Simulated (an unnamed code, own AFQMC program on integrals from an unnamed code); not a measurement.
# SiNH₃F (doublet): AFQMC on the coupled-cluster ladder as a fragment species, def2-SVP

Aim: compute SiNH₃F (doublet) with auxiliary-field quantum Monte Carlo on the same integrals as coupled cluster, and set the energies side by side.

Method: def2-SVP, frozen cores; program: unnamed code, Gaussian basis, and an in-house AFQMC program on its integrals; all values are calculated.

Plan: PBE (unrestricted); r2SCAN (unrestricted); PBE0 (unrestricted); CCSD(T) on UHF; B3LYP (unrestricted); wB97M-V (unrestricted); B2PLYP (unrestricted); CCSDT(Q) on UHF; CCSD(T) on UHF; CCSD(T) on UHF; Phaseless AFQMC, CISD trial on UHF.

1 further run of the same task is left out (it didn't finish).

**1. What is computed**

The geometry is a PBE0/def2-SVP stationary point (not a proven minimum).

6 atoms, charge 0, spin multiplicity 2.

Atoms are counted from 1 here; the program's logs count them from 0.

Bond lengths: Si1–N2 1.717 Å, Si1–F3 1.635 Å, Si1–H4 1.501 Å, N2–H5 1.014 Å, N2–H6 1.013 Å. Angles: N2–Si1–F3 110.2°, N2–Si1–H4 105.6°, F3–Si1–H4 108.8°, Si1–N2–H5 121.0°, Si1–N2–H6 123.5°, H5–N2–H6 112.3°.

**2. PBE (unrestricted)**

Input file in.yaml:

```yaml
crystal:
  periodic: [false, false, false]
  atoms:
    - {symbol: Si, position_ang: [0.362328, 1.707757, 1.498357]}
    - {symbol: N, position_ang: [-0.695976, 2.596833, 0.480488]}
    - {symbol: F, position_ang: [1.652151, 2.624133, 1.910953]}
    - {symbol: H, position_ang: [-0.429014, 1.402469, 2.736750]}
    - {symbol: H, position_ang: [-1.697153, 2.594604, 0.638910]}
    - {symbol: H, position_ang: [-0.456735, 2.882104, -0.461659]}
basis:
  gaussian: {orbitals: def2-SVP}
magnetization: {spin_polarized: true, initial_magnetization: 1}
hamiltonian: {xc: {name: PBE}}
output: {orbitals: {seedname: orbitals}}
```

On the command line:

```
dft run in.yaml --threads 2 --pin off --events-out ev --progress --plain --max-ram 11520MiB --backend cpu
```

The program printed:

```text
Functional definition: PBE
  name "PBE"
  cite "Perdew, Burke & Ernzerhof, Phys. Rev. Lett. 77, 3865 (1996) doi:10.1103/PhysRevLett.77.3865"
  parent pbe
  parameter kappa = 0.804
  parameter beta = 0.06672455060314922
  exchange = pbe_x(kappa = kappa, mu = beta*pi^2/3)
  correlation = pbe_c(beta = beta)
690 factors; their error is unknown
mean field evaluation 1: about -12111.4460 eV, gradient 4.6e1 eV
mean field evaluation 2: about -12073.3229 eV, gradient 9.0e1 eV
mean field evaluation 4: about -12119.4130 eV, gradient 1.1e1 eV
mean field evaluation 8: about -12119.7079 eV, gradient 1.2e-1 eV
mean field evaluation 16: about -12119.7080 eV, gradient 6.0e-6 eV
mean field -12119.70796802 eV, -445.3910527918 hartree, gradient 6.0e-6 eV, S^2 0.751244; 0 other end points of the search recorded, 0 dependent functions left out
reference -12119.70799877 eV, -445.3910539217 hartree; 17, 16 occupied and 44, 45 virtual orbitals, 690 factors
Total energy: -12119.70799877 eV, -445.3910539217 hartree
```

It took 0.58 s on 2 threads of AMD EPYC 7R13 (Zen 3), shared host; peak memory 6.3 GiB.

From the report: ⟨S²⟩ of the determinant 0.751 (pure doublet: 0.75).

**3. r2SCAN (unrestricted)**

Changes to in.yaml since step 2:

```diff
@@ -12,3 +12,2 @@
 magnetization: {spin_polarized: true, initial_magnetization: 1}
-hamiltonian: {xc: {name: PBE}}
-output: {orbitals: {seedname: orbitals}}
+hamiltonian: {xc: {name: r2SCAN}}
```

Same command.

The program printed:

```text
Functional definition: r2SCAN
  name "r2SCAN"
  cite "Furness, Kaplan, Ning, Perdew & Sun, J. Phys. Chem. Lett. 11, 8208 (2020) doi:10.1021/acs.jpclett.0c02405"
  cite "Furness, Kaplan, Ning, Perdew & Sun, J. Phys. Chem. Lett. 11, 9248 (2020) doi:10.1021/acs.jpclett.0c03077"
  parent r2scan
  parameter k0 = 0.174
  parameter k1 = 0.065
  parameter a1 = 4.9479
  exchange = r2scan_x(k0 = k0, k1 = k1, a1 = a1)
  correlation = r2scan_c
690 factors; their error is unknown
mean field evaluation 1: about -12118.7208 eV, gradient 4.3e1 eV
mean field evaluation 2: about -12094.4858 eV, gradient 7.7e1 eV
mean field evaluation 4: about -12125.5044 eV, gradient 6.9e0 eV
mean field evaluation 8: about -12125.6069 eV, gradient 1.2e-1 eV
mean field evaluation 16: about -12125.6070 eV, gradient 3.8e-5 eV
mean field -12125.60697407 eV, -445.6078372655 hartree, gradient 3.8e-5 eV, S^2 0.752322; 0 other end points of the search recorded, 0 dependent functions left out
reference -12125.60698358 eV, -445.6078376151 hartree; 17, 16 occupied and 44, 45 virtual orbitals, 690 factors
Total energy: -12125.60698358 eV, -445.6078376151 hartree
```

It took 1.3 s on 2 threads of AMD EPYC 7R13 (Zen 3), shared host; peak memory 6.3 GiB.

From the report: ⟨S²⟩ of the determinant 0.752 (pure doublet: 0.75).

**4. PBE0 (unrestricted)**

Changes to in.yaml since step 3:

```diff
@@ -12,2 +12,3 @@
 magnetization: {spin_polarized: true, initial_magnetization: 1}
-hamiltonian: {xc: {name: r2SCAN}}
+hamiltonian: {xc: {name: PBE0}}
+output: {orbitals: {seedname: orbitals}}
```

The command is unchanged.

The program printed:

```text
Functional definition: PBE0
  name "PBE0"
  cite "Adamo & Barone, J. Chem. Phys. 110, 6158 (1999) doi:10.1063/1.478522"
  cite "Perdew, Burke & Ernzerhof, Phys. Rev. Lett. 77, 3865 (1996) doi:10.1103/PhysRevLett.77.3865"
  parent pbe
  parameter a = 0.25
  parameter kappa = 0.804
  parameter beta = 0.06672455060314922
  exchange = (1 - a)*pbe_x(kappa = kappa, mu = beta*pi^2/3) + a*exact_x
  correlation = pbe_c(beta = beta)
594 factors; integrals over basis functions are off by at most 1.2e-3 eV
mean field evaluation 1: about -12114.9542 eV, gradient 3.9e1 eV
mean field evaluation 2: about -12105.5132 eV, gradient 5.8e1 eV
mean field evaluation 4: about -12120.5110 eV, gradient 3.2e0 eV
mean field evaluation 8: about -12120.6032 eV, gradient 1.4e-1 eV
mean field evaluation 16: about -12120.6034 eV, gradient 2.2e-4 eV
mean field -12120.60337176 eV, -445.4239582721 hartree, gradient 5.9e-5 eV, S^2 0.751628; 0 other end points of the search recorded, 0 dependent functions left out
reference -12120.60339414 eV, -445.4239590945 hartree; 17, 16 occupied and 44, 45 virtual orbitals, 594 factors
Total energy: -12120.60339414 eV, -445.4239590945 hartree
```

Run time: 0.85 s. Hardware: 2 threads of AMD EPYC 7R13 (Zen 3), shared host; peak memory 6.3 GiB.

From the report: ⟨S²⟩ of the determinant 0.752 (pure doublet: 0.75).

**5. CCSD(T) on UHF**

Changes to in.yaml since step 4:

```diff
@@ -12,3 +12,2 @@
 magnetization: {spin_polarized: true, initial_magnetization: 1}
-hamiltonian: {xc: {name: PBE0}}
-output: {orbitals: {seedname: orbitals}}
+correlation: {method: ccsd_t, electrons: outside_noble_gas, hamiltonian_folder: ham}
```

On the command line:

```
dft run in.yaml --threads 2 --pin off --events-out ev --progress --plain --max-ram 34560MiB --backend cuda --devices 0, --max-vram 37GiB
```

The program printed:

```text
Functional definition: HF
  name "HF"
  cite "Fock, Z. Phys. 61, 126 (1930) doi:10.1007/BF01340294"
  parent pbe
  exchange = exact_x
  correlation = 0
594 factors; integrals over basis functions are off by at most 1.2e-3 eV
mean field evaluation 1: about -12089.7210 eV, gradient 2.5e1 eV
mean field evaluation 2: about -12089.7216 eV, gradient 2.5e1 eV
mean field evaluation 4: about -12092.4835 eV, gradient 2.1e0 eV
mean field evaluation 8: about -12092.5405 eV, gradient 1.7e-3 eV
mean field evaluation 16: about -12092.5377 eV, gradient 2.9e-1 eV
mean field -12092.54049038 eV, -444.3926664031 hartree, gradient 1.8e-6 eV, S^2 0.753612; 0 other end points of the search recorded, 0 dependent functions left out
7 core orbitals not correlated: weight in the atoms' cores, before any rotation towards them, 1.000 or more for the frozen orbitals, at most 0.000 for the correlated occupied ones
reference -12092.54049038 eV, -444.3926664031 hartree; 10, 9 occupied and 44, 45 virtual orbitals, 594 factors
second order -11.90219397 eV of doubles, -0.00000000 eV of singles
cycle   1  -12.18699075 eV  change   -2.8e-1 eV  update   8.0e-2
cycle   2  -12.46959520 eV  change   -2.8e-1 eV  update   2.5e-2
cycle   3  -12.55649870 eV  change   -8.7e-2 eV  update   1.5e-2
cycle   4  -12.55550073 eV  change    1.0e-3 eV  update   4.9e-3
cycle   5  -12.55248968 eV  change    3.0e-3 eV  update   2.4e-3
cycle   6  -12.55304167 eV  change   -5.5e-4 eV  update   1.1e-3
cycle   7  -12.55314374 eV  change   -1.0e-4 eV  update   4.0e-4
cycle   8  -12.55316837 eV  change   -2.5e-5 eV  update   1.7e-4
cycle   9  -12.55321397 eV  change   -4.6e-5 eV  update   7.2e-5
cycle  10  -12.55319754 eV  change    1.6e-5 eV  update   3.1e-5
cycle  11  -12.55320247 eV  change   -4.9e-6 eV  update   1.4e-5
perturbative correction -0.25260121 eV, -0.0092829234 hartree
Total energy: -12105.34629407 eV, -444.8632710085 hartree
```

It took 2.7 s on 1 × NVIDIA H100 80GB HBM3 with 2 threads of AMD EPYC 7R13 (Zen 3), shared host; peak host memory 6.3 GiB.

From the report: ⟨S²⟩ of the determinant 0.754 (pure doublet: 0.75); correlation -12.8058 eV; T1 0.015; largest double amplitude 0.03.

This run also writes the integrals to the folder ham.

**6. B3LYP (unrestricted)**

Changes to in.yaml since step 5:

```diff
@@ -12,2 +12,2 @@
 magnetization: {spin_polarized: true, initial_magnetization: 1}
-correlation: {method: ccsd_t, electrons: outside_noble_gas, hamiltonian_folder: ham}
+hamiltonian: {xc: {name: B3LYP}}
```

On the command line:

```
dft run in.yaml --threads 2 --pin off --events-out ev --progress --plain --max-ram 11520MiB --backend cpu
```

The program printed:

```text
Functional definition: B3LYP
  name "B3LYP"
  cite "Stephens, Devlin, Chabalowski & Frisch, J. Phys. Chem. 98, 11623 (1994) doi:10.1021/j100096a001"
  cite "Becke, Phys. Rev. A 38, 3098 (1988) doi:10.1103/PhysRevA.38.3098"
  cite "Lee, Yang & Parr, Phys. Rev. B 37, 785 (1988) doi:10.1103/PhysRevB.37.785"
  cite "Vosko, Wilk & Nusair, Can. J. Phys. 58, 1200 (1980) doi:10.1139/p80-159"
  parameter a0 = 0.2
  parameter ax = 0.72
  parameter ac = 0.81
  exchange = (1 - a0 - ax)*slater_x + ax*b88_x + a0*exact_x
  correlation = (1 - ac)*vwn_rpa_c + ac*lyp_c
594 factors; integrals over basis functions are off by at most 1.2e-3 eV
mean field evaluation 1: about -12121.9546 eV, gradient 4.3e1 eV
mean field evaluation 2: about -12105.5080 eV, gradient 7.0e1 eV
mean field evaluation 4: about -12128.6749 eV, gradient 5.1e0 eV
mean field evaluation 8: about -12128.8019 eV, gradient 1.8e-1 eV
mean field evaluation 16: about -12128.8021 eV, gradient 1.2e-4 eV
mean field -12128.80212234 eV, -445.7252567987 hartree, gradient 3.0e-5 eV, S^2 0.751542; 0 other end points of the search recorded, 0 dependent functions left out
reference -12128.80232630 eV, -445.7252642939 hartree; 17, 16 occupied and 44, 45 virtual orbitals, 594 factors
Total energy: -12128.80232630 eV, -445.7252642939 hartree
```

Run time: 0.81 s. Hardware: 2 threads of AMD EPYC 7R13 (Zen 3), shared host; peak memory 6.3 GiB.

From the report: ⟨S²⟩ of the determinant 0.752 (pure doublet: 0.75).

**7. wB97M-V (unrestricted)**

Changes to in.yaml since step 6:

```diff
@@ -12,2 +12,3 @@
 magnetization: {spin_polarized: true, initial_magnetization: 1}
-hamiltonian: {xc: {name: B3LYP}}
+hamiltonian: {xc: {name: wB97M-V}}
+output: {orbitals: {seedname: orbitals}}
```

The command is unchanged.

The program printed:

```text
Functional definition: wB97M-V
  name "wB97M-V"
  cite "Mardirossian & Head-Gordon, J. Chem. Phys. 144, 214110 (2016) doi:10.1063/1.4952647"
  cite "Becke, J. Chem. Phys. 107, 8554 (1997) doi:10.1063/1.475007"
  cite "Vydrov & Van Voorhis, J. Chem. Phys. 133, 244103 (2010) doi:10.1063/1.3521275"
  # Of w^i u^j: cxij and so on, Table III.
  parameter omega = 0.3/bohr
  parameter cx = 0.15
  parameter cx01 = 1.007
  parameter cx10 = 0.259
  parameter css00 = 0.443
  parameter css04 = -1.437
  parameter css10 = -4.535
  parameter css20 = -3.390
  parameter css43 = 4.278
  parameter cos00 = 1.000
  parameter cos10 = 1.358
  parameter cos20 = 2.924
  parameter cos21 = -8.812
  parameter cos60 = -1.390
  parameter cos61 = 9.142
  parameter b = 6.0
  parameter c = 0.01
  gx(w, u) = 1 - cx + cx01*u + cx10*w
  gss(w, u) = css00 + css04*u^4 + css10*w + css20*w^2 + css43*w^4*u^3
  gos(w, u) = cos00 + cos10*w + (cos20 + cos21*u)*w^2 + (cos60 + cos61*u)*w^6
  exchange = spin_sum(e_x_unif_sr(omega)*gx(b97_w, b97_u_x)) + cx*exact_x_sr(omega) + exact_x_lr(omega)
  correlation = spin_sum(e_c_pw_mod_same_spin*gss(b97_w, b97_u_same))
      + integral(e_c_pw_mod_opposite_spin*gos(b97_w_opposite, b97_u_opposite)) + vv10(b, c)
594 factors; integrals over basis functions are off by at most 1.2e-3 eV
184 factors; integrals over basis functions are off by at most 8.8e-6 eV
mean field evaluation 1: about -12121.9167 eV, gradient 3.3e1 eV
mean field evaluation 2: about -12121.9064 eV, gradient 3.4e1 eV
mean field evaluation 4: about -12126.1658 eV, gradient 7.9e-1 eV
mean field evaluation 8: about -12126.2055 eV, gradient 2.3e-2 eV
mean field evaluation 16: about -12126.2055 eV, gradient 4.3e-5 eV
mean field -12126.20549022 eV, -445.6298323284 hartree, gradient 4.3e-5 eV, S^2 0.751235; 0 other end points of the search recorded, 0 dependent functions left out
reference -12126.20552279 eV, -445.6298335251 hartree; 17, 16 occupied and 44, 45 virtual orbitals, 594 factors
Total energy: -12126.20552279 eV, -445.6298335251 hartree
```

Wall time 2.8 s (2 threads of AMD EPYC 7R13 (Zen 3), shared host); peak memory 6.3 GiB.

From the report: ⟨S²⟩ of the determinant 0.751 (pure doublet: 0.75).

**8. B2PLYP (unrestricted)**

Changes to in.yaml since step 7:

```diff
@@ -12,3 +12,3 @@
 magnetization: {spin_polarized: true, initial_magnetization: 1}
-hamiltonian: {xc: {name: wB97M-V}}
-output: {orbitals: {seedname: orbitals}}
+hamiltonian: {xc: {name: B2PLYP}}
+correlation: {electrons: outside_noble_gas}
```

The command is unchanged.

The program printed:

```text
Functional definition: B2PLYP
  name "B2PLYP"
  cite "Grimme, J. Chem. Phys. 124, 034108 (2006) doi:10.1063/1.2148954"
  cite "Becke, Phys. Rev. A 38, 3098 (1988) doi:10.1103/PhysRevA.38.3098"
  cite "Lee, Yang & Parr, Phys. Rev. B 37, 785 (1988) doi:10.1103/PhysRevB.37.785"
  parameter a = 0.53
  parameter c = 0.27
  exchange = (1 - a)*b88_x + a*exact_x
  correlation = (1 - c)*lyp_c + c*(mp2_os + mp2_ss)
594 factors; integrals over basis functions are off by at most 1.2e-3 eV
mean field evaluation 1: about -12113.1080 eV, gradient 3.3e1 eV
mean field evaluation 2: about -12113.1075 eV, gradient 3.3e1 eV
mean field evaluation 4: about -12117.3114 eV, gradient 1.6e0 eV
mean field evaluation 8: about -12117.3316 eV, gradient 2.5e-1 eV
mean field evaluation 16: about -12117.3321 eV, gradient 2.5e-4 eV
mean field -12117.33206454 eV, -445.3037399493 hartree, gradient 8.9e-6 eV, S^2 0.752699; 0 other end points of the search recorded, 0 dependent functions left out
7 core orbitals not correlated: weight in the atoms' cores, before any rotation towards them, 1.000 or more for the frozen orbitals, at most 0.000 for the correlated occupied ones
reference -12117.33219159 eV, -445.3037446181 hartree; 10, 9 occupied and 44, 45 virtual orbitals, 594 factors
second order -14.45160630 eV of doubles, -0.00000000 eV of singles
Total energy: -12121.23412529 eV, -445.4471380368 hartree
```

Wall time 0.84 s (2 threads of AMD EPYC 7R13 (Zen 3), shared host); peak memory 6.3 GiB.

From the report: ⟨S²⟩ of the determinant 0.753 (pure doublet: 0.75).

**9. CCSDT(Q) on UHF**

Changes to in.yaml since step 8:

```diff
@@ -12,3 +12,2 @@
 magnetization: {spin_polarized: true, initial_magnetization: 1}
-hamiltonian: {xc: {name: B2PLYP}}
-correlation: {electrons: outside_noble_gas}
+correlation: {method: ccsdt_q, electrons: outside_noble_gas}
```

On the command line:

```
dft run in.yaml --threads 2 --pin off --events-out ev --progress --plain --max-ram 34560MiB --backend cuda --devices 0, --max-vram 37GiB
```

The program printed:

```text
Functional definition: HF
  name "HF"
  cite "Fock, Z. Phys. 61, 126 (1930) doi:10.1007/BF01340294"
  parent pbe
  exchange = exact_x
  correlation = 0
1085 factors; integrals over basis functions are off by at most 2.0e-7 eV
mean field evaluation 1: about -12089.7210 eV, gradient 2.5e1 eV
mean field evaluation 2: about -12089.7217 eV, gradient 2.5e1 eV
mean field evaluation 4: about -12092.4836 eV, gradient 2.1e0 eV
mean field evaluation 8: about -12092.5406 eV, gradient 1.7e-3 eV
mean field evaluation 16: about -12092.5377 eV, gradient 2.9e-1 eV
mean field -12092.54060752 eV, -444.3926707081 hartree, gradient 1.8e-6 eV, S^2 0.753612; 0 other end points of the search recorded, 0 dependent functions left out
7 core orbitals not correlated: weight in the atoms' cores, before any rotation towards them, 1.000 or more for the frozen orbitals, at most 0.000 for the correlated occupied ones
reference -12092.54060752 eV, -444.3926707081 hartree; 10, 9 occupied and 44, 45 virtual orbitals, 1085 factors
second order -11.90223700 eV of doubles, -0.00000000 eV of singles
cycle   1  -12.18700310 eV  change   -2.8e-1 eV  update   9.0e-2
cycle   2  -12.58964892 eV  change   -4.0e-1 eV  update   4.2e-2
cycle   3  -12.83944361 eV  change   -2.5e-1 eV  update   2.2e-2
cycle   4  -12.83788680 eV  change    1.6e-3 eV  update   8.2e-3
cycle   5  -12.82234716 eV  change    1.6e-2 eV  update   4.8e-3
cycle   6  -12.82454728 eV  change   -2.2e-3 eV  update   2.4e-3
cycle   7  -12.82735145 eV  change   -2.8e-3 eV  update   1.1e-3
cycle   8  -12.82698105 eV  change    3.7e-4 eV  update   5.8e-4
cycle   9  -12.82669326 eV  change    2.9e-4 eV  update   2.8e-4
cycle  10  -12.82694485 eV  change   -2.5e-4 eV  update   1.4e-4
cycle  11  -12.82674013 eV  change    2.0e-4 eV  update   7.6e-5
cycle  12  -12.82674548 eV  change   -5.3e-6 eV  update   4.0e-5
cycle  13  -12.82678138 eV  change   -3.6e-5 eV  update   1.9e-5
cycle  14  -12.82678700 eV  change   -5.6e-6 eV  update   8.9e-6
cycle  15  -12.82678434 eV  change    2.7e-6 eV  update   5.2e-6
cycle  16  -12.82678592 eV  change   -1.6e-6 eV  update   2.7e-6
cycle  17  -12.82678673 eV  change   -8.1e-7 eV  update   1.5e-6
perturbative correction -0.02708292 eV, -0.0009952791 hartree
Total energy: -12105.39447717 eV, -444.8650417051 hartree
```

Run time: 11 s. Hardware: 1 × NVIDIA H100 80GB HBM3 with 2 threads of AMD EPYC 7R13 (Zen 3), shared host; peak host memory 6.3 GiB.

From the report: ⟨S²⟩ of the determinant 0.754 (pure doublet: 0.75); correlation -12.8539 eV; T1 0.015; largest double amplitude 0.03.

**10. CCSD(T) on UHF**

Changes to in.yaml since step 9:

```diff
@@ -10,4 +10,4 @@
 basis:
-  gaussian: {orbitals: def2-SVP}
+  gaussian: {orbitals: def2-TZVPP}
 magnetization: {spin_polarized: true, initial_magnetization: 1}
-correlation: {method: ccsdt_q, electrons: outside_noble_gas}
+correlation: {method: ccsd_t, electrons: outside_noble_gas}
```

Launched as before.

The program printed:

```text
Functional definition: HF
  name "HF"
  cite "Fock, Z. Phys. 61, 126 (1930) doi:10.1007/BF01340294"
  parent pbe
  exchange = exact_x
  correlation = 0
874 factors; integrals over basis functions are off by at most 9.7e-4 eV
mean field evaluation 1: about -12097.5267 eV, gradient 2.9e1 eV
mean field evaluation 2: about -12097.5295 eV, gradient 2.9e1 eV
mean field evaluation 4: about -12100.9146 eV, gradient 2.5e0 eV
mean field evaluation 8: about -12100.9999 eV, gradient 1.8e-1 eV
mean field evaluation 16: about -12100.9879 eV, gradient 7.5e-1 eV
mean field -12101.00056795 eV, -444.7035685192 hartree, gradient 7.1e-6 eV, S^2 0.754438; 0 other end points of the search recorded, 0 dependent functions left out
7 core orbitals not correlated: weight in the atoms' cores, before any rotation towards them, 1.000 or more for the frozen orbitals, at most 0.000 for the correlated occupied ones
reference -12101.00056795 eV, -444.7035685192 hartree; 10, 9 occupied and 129, 130 virtual orbitals, 874 factors
second order -15.43320755 eV of doubles, -0.00000000 eV of singles
cycle   1  -15.52381328 eV  change   -9.1e-2 eV  update   8.3e-2
cycle   2  -15.86343790 eV  change   -3.4e-1 eV  update   2.6e-2
cycle   3  -15.95693636 eV  change   -9.3e-2 eV  update   1.5e-2
cycle   4  -15.95029098 eV  change    6.6e-3 eV  update   5.0e-3
cycle   5  -15.94782771 eV  change    2.5e-3 eV  update   2.6e-3
cycle   6  -15.94904174 eV  change   -1.2e-3 eV  update   1.1e-3
cycle   7  -15.94899824 eV  change    4.4e-5 eV  update   4.5e-4
cycle   8  -15.94899176 eV  change    6.5e-6 eV  update   1.8e-4
cycle   9  -15.94905032 eV  change   -5.9e-5 eV  update   7.8e-5
cycle  10  -15.94902382 eV  change    2.6e-5 eV  update   3.5e-5
cycle  11  -15.94903278 eV  change   -9.0e-6 eV  update   1.6e-5
perturbative correction -0.52499083 eV, -0.0192930572 hartree
Total energy: -12117.47459155 eV, -445.3089777202 hartree
```

It took 2.7 s on 1 × NVIDIA H100 80GB HBM3 with 2 threads of AMD EPYC 7R13 (Zen 3), shared host; peak host memory 6.3 GiB.

From the report: ⟨S²⟩ of the determinant 0.754 (pure doublet: 0.75); correlation -16.4740 eV; T1 0.014; largest double amplitude 0.02.

[end of part 1 of 2]
